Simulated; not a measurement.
# P⁴⁺ in [Ne] 3s1: an all-electron calculation

Wanted: eigenvalues, radial structure and energy terms of the phosphorus ion P4+.

Program: a radial shooting solver on a logarithmic mesh, Libxc functionals. Level of theory: non-relativistic Kohn-Sham, Tao-Mo meta-GGA, spin-polarised, spherical densities, point nucleus; open shells are filled with parallel spins first. These are calculated values, not measurements, unless marked.

## Step 1: What is computed

- element: phosphorus (Z = 15)
- charge: +4
- electrons: 11
- configuration: [Ne] 3s1

The outer shells:

P⁴⁺
```
[Ne] core
3s [↑ ]
```

## Step 2: Self-consistent calculation

The run's settings:

```text
Z 15
configuration [Ne] 3s1 3p0 4s0
relativity non-relativistic
functional tm,tm
spin polarised
nucleus point
```

The run is started by

```console
$ python run_ks.py task.json out
```

The same process makes all the runs of this session.

What does the calculation give?

As calculated:

| quantity | value |
| --- | --- |
| total energy | -337.07757 hartree |
| exchange-correlation share of it | 6.42 % |
| −T/E | 0.9990 |
| highest occupied level | 3s up, -59.517 eV |
| most extended occupied level | 3s up, <r> = 1.60 bohr |
| radius at density 0.001 e/bohr³ | 2.75 bohr |
| maxima of the radial density | 2 |
| ionisation energy, NIST | 65.025 (exp.) eV |

**Reading.** 3 principal shells are occupied and 2 maxima appear in the radial density; where shells overlap, one shows as a shoulder or not at all. −T/E = 0.9990, near the virial value of 1. Minus the highest eigenvalue, 59.517 eV, is 92 % of the tabulated ionisation energy (65.025 eV). 

**Sources of the measured values.**

From NIST: ionisation energy of P⁴⁺ 65.0251 eV.

Time and hardware: the run behind this took 0.11 s of wall time on one thread of AMD EPYC 7R43. The host was shared, so the time is rough.
